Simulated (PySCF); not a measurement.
CCl₄, charge -1, doublet, at the geometry of the source list (a state made from the parent by changing its charge; the spin is typed, not shown lowest) (in this run its highest filled SCF level lies above zero, so its values depend strongly on the basis, on diffuse functions most of all); PBE/6-31G* (PySCF).

PySCF was given this input:
```python
from pyscf import gto, scf, dft

mol = gto.Mole()
mol.atom = '''
    Cl    1.34770000   -1.14200000   -0.09100000
    C     0.00000000    0.00000000    0.00000000
    Cl    0.62720000    1.65390000   -0.00550000
    Cl   -1.06420000   -0.23160000   -1.39380000
    Cl   -0.91080000   -0.28030000    1.49020000
'''
mol.basis = '6-31g*'
mol.charge = -1
mol.spin = 1
mol.verbose = 4
mol.build()

mf = dft.UKS(mol)
mf.xc = 'pbe'
mf.conv_tol_grad = 1e-3
mf.kernel()
mf.analyze()
```

### Question
What does PySCF print? Leave out banner, timings and long lists.

### Answer

```
PySCF version 2.14.0

[INPUT] verbose = 4
[INPUT] num. atoms = 5
[INPUT] num. electrons = 75
[INPUT] charge = -1
[INPUT] spin (= nelec alpha-beta = 2S) = 1
[INPUT] symmetry False subgroup None
[INPUT] Mole.unit = angstrom
[INPUT] Symbol           X                Y                Z      unit          X                Y                Z       unit  Magmom
[...]
nuclear repulsion = 439.730367633045
number of shells = 38
number of NR pGTOs = 231
number of NR cGTOs = 86
basis = 6-31g*
ecp = {}

******** <class 'pyscf.dft.uks.UKS'> ********
method = UKS
initial guess = minao
damping factor = 0
level_shift factor = 0
DIIS = <class 'pyscf.scf.diis.CDIIS'>
diis_start_cycle = 1
diis_space = 8
diis_damp = 0
SCF conv_tol = 1e-09
SCF conv_tol_grad = 0.001
SCF max_cycles = 50
direct_scf = True
direct_scf_tol = 1e-13
number electrons alpha = 38  beta = 37
XC library pyscf.dft.libxc version 7.1.2
    S. Lehtola, C. Steigemann, M. J. T. Oliveira, and M. A. L. Marques,  SoftwareX 7, 1–5 (2018)
XC functionals = pbe
    J. P. Perdew, K. Burke, and M. Ernzerhof,  Phys. Rev. Lett. 77, 3865 (1996)
    J. P. Perdew, K. Burke, and M. Ernzerhof,  Phys. Rev. Lett. 78, 1396 (1997)
    J. P. Perdew, K. Burke, and M. Ernzerhof,  Phys. Rev. Lett. 77, 3865 (1996)
    J. P. Perdew, K. Burke, and M. Ernzerhof,  Phys. Rev. Lett. 78, 1396 (1997)
radial grids:
    Treutler-Ahlrichs [JCP 102, 346 (1995); DOI:10.1063/1.469408] (M4) radial grids

becke partition: Becke, JCP 88, 2547 (1988); DOI:10.1063/1.454033
pruning grids: <function nwchem_prune>
grids dens level: 3
symmetrized grids: False
atomic radii adjust function: <function treutler_atomic_radii_adjust>
small_rho_cutoff = 0
tot grids = 89640
init E= -1878.57466353064

cycle= 1 E= -1877.92920500835  delta_E= 0.645  |g|= 0.317  |ddm|= 4.44
cycle= 2 E= -1877.84742601861  delta_E= 0.0818  |g|= 0.538  |ddm|= 0.98
cycle= 3 E= -1877.9788060227  delta_E= -0.131  |g|= 0.13  |ddm|= 0.831
cycle= 4 E= -1877.98808908268  delta_E= -0.00928  |g|= 0.0116  |ddm|= 0.39
cycle= 5 E= -1877.98815218083  delta_E= -6.31e-05  |g|= 0.00289  |ddm|= 0.0156
cycle= 6 E= -1877.98815672736  delta_E= -4.55e-06  |g|= 0.000175  |ddm|= 0.00447
cycle= 7 E= -1877.98815676294  delta_E= -3.56e-08  |g|= 4.77e-05  |ddm|= 0.000814
cycle= 8 E= -1877.98815676262  delta_E= 3.16e-10  |g|= 5.91e-05  |ddm|= 0.000596
Extra cycle  E= -1877.98815674899  delta_E= 1.36e-08  |g|= 0.000146  |ddm|= 0.00145
converged SCF energy = -1877.98815674899  <S^2> = 0.75078165  2S+1 = 2.0007815
**** SCF Summaries ****
Total Energy =                       -1877.988156748992878
Nuclear Repulsion Energy =             439.730367633045262
One-electron Energy =                -3484.920621537206898
Two-electron Energy =                 1167.202097155168758
Two-electron Coulomb Energy =         1285.190065256922935
DFT Exchange-Correlation Energy =     -117.987968101754134
**** MO energy ****
                             alpha | beta                alpha | beta
[...]
To work with the spin densities directly, `use mulliken_meta_spin()` only printing them here.

 ** Mulliken spin pop alpha/beta on meta-lowdin orthogonal AOs **
 ** Mulliken Spin Density (per AO)  **
spin_pop of  0 Cl 1s        0.00000
spin_pop of  0 Cl 2s       -0.00000
spin_pop of  0 Cl 3s        0.00830
spin_pop of  0 Cl 4s        0.00288
spin_pop of  0 Cl 2px       0.00000
spin_pop of  0 Cl 2py       0.00000
spin_pop of  0 Cl 2pz      -0.00000
spin_pop of  0 Cl 3px       0.06694
spin_pop of  0 Cl 3py       0.04772
spin_pop of  0 Cl 3pz      -0.00089
spin_pop of  0 Cl 4px       0.00625
spin_pop of  0 Cl 4py       0.00448
spin_pop of  0 Cl 4pz       0.00002
spin_pop of  0 Cl 3dxy      0.00560
spin_pop of  0 Cl 3dyz      0.00004
spin_pop of  0 Cl 3dz^2     0.00190
spin_pop of  0 Cl 3dxz      0.00006
spin_pop of  0 Cl 3dx2-y2    0.00019
spin_pop of  1 C 1s        0.00001
spin_pop of  1 C 2s        0.38405
spin_pop of  1 C 3s        0.00734
spin_pop of  1 C 2px       0.01105
spin_pop of  1 C 2py       0.01105
spin_pop of  1 C 2pz       0.01105
spin_pop of  1 C 3px       0.00041
spin_pop of  1 C 3py       0.00041
spin_pop of  1 C 3pz       0.00041
spin_pop of  1 C 3dxy     -0.00001
spin_pop of  1 C 3dyz      0.00004
spin_pop of  1 C 3dz^2    -0.00001
spin_pop of  1 C 3dxz     -0.00002
spin_pop of  1 C 3dx2-y2    0.00002
spin_pop of  2 Cl 1s        0.00000
spin_pop of  2 Cl 2s       -0.00000
spin_pop of  2 Cl 3s        0.00830
spin_pop of  2 Cl 4s        0.00288
spin_pop of  2 Cl 2px       0.00000
spin_pop of  2 Cl 2py       0.00001
spin_pop of  2 Cl 2pz      -0.00000
spin_pop of  2 Cl 3px       0.01357
spin_pop of  2 Cl 3py       0.10144
spin_pop of  2 Cl 3pz      -0.00120
spin_pop of  2 Cl 4px       0.00135
spin_pop of  2 Cl 4py       0.00942
spin_pop of  2 Cl 4pz      -0.00001
spin_pop of  2 Cl 3dxy      0.00257
spin_pop of  2 Cl 3dyz      0.00004
spin_pop of  2 Cl 3dz^2     0.00193
spin_pop of  2 Cl 3dxz      0.00000
spin_pop of  2 Cl 3dx2-y2    0.00326
spin_pop of  3 Cl 1s        0.00000
spin_pop of  3 Cl 2s       -0.00000
spin_pop of  3 Cl 3s        0.00831
spin_pop of  3 Cl 4s        0.00288
spin_pop of  3 Cl 2px       0.00000
spin_pop of  3 Cl 2py      -0.00000
spin_pop of  3 Cl 2pz       0.00000
spin_pop of  3 Cl 3px       0.04131
spin_pop of  3 Cl 3py       0.00081
spin_pop of  3 Cl 3pz       0.07174
spin_pop of  3 Cl 4px       0.00390
spin_pop of  3 Cl 4py       0.00017
spin_pop of  3 Cl 4pz       0.00669
spin_pop of  3 Cl 3dxy      0.00016
spin_pop of  3 Cl 3dyz      0.00027
spin_pop of  3 Cl 3dz^2     0.00146
spin_pop of  3 Cl 3dxz      0.00521
spin_pop of  3 Cl 3dx2-y2    0.00070
spin_pop of  4 Cl 1s        0.00000
spin_pop of  4 Cl 2s       -0.00000
spin_pop of  4 Cl 3s        0.00830
spin_pop of  4 Cl 4s        0.00288
spin_pop of  4 Cl 2px       0.00000
spin_pop of  4 Cl 2py      -0.00000
spin_pop of  4 Cl 2pz       0.00001
spin_pop of  4 Cl 3px       0.02992
spin_pop of  4 Cl 3py       0.00175
spin_pop of  4 Cl 3pz       0.08215
spin_pop of  4 Cl 4px       0.00285
spin_pop of  4 Cl 4py       0.00026
spin_pop of  4 Cl 4pz       0.00765
spin_pop of  4 Cl 3dxy      0.00016
spin_pop of  4 Cl 3dyz      0.00044
spin_pop of  4 Cl 3dz^2     0.00248
spin_pop of  4 Cl 3dxz      0.00436
spin_pop of  4 Cl 3dx2-y2    0.00034
 ** Mulliken Spin Density (per atom)  **
spin density of  0 Cl =      0.14349
spin density of  1 C =      0.42578
spin density of  2 Cl =      0.14354
spin density of  3 Cl =      0.14362
spin density of  4 Cl =      0.14356
 ** Mulliken pop alpha/beta on meta-lowdin orthogonal AOs **
 ** Mulliken pop       alpha | beta **
In total            38.00000 | 37.00000
 ** Mulliken atomic charges   ( Nelec_alpha | Nelec_beta ) **
charge of  0Cl =     -0.21191  (     8.67770      8.53421 )
charge of  1C =     -0.15184  (     3.28881      2.86303 )
charge of  2Cl =     -0.21201  (     8.67777      8.53423 )
charge of  3Cl =     -0.21219  (     8.67790      8.53428 )
charge of  4Cl =     -0.21205  (     8.67781      8.53424 )

WARN: System has nonzero charge -1; the dipole moment is origin-dependent.
Location of origin: [0. 0. 0.]

Dipole moment(X, Y, Z, Debye):  0.00252, -0.00029,  0.00140
```
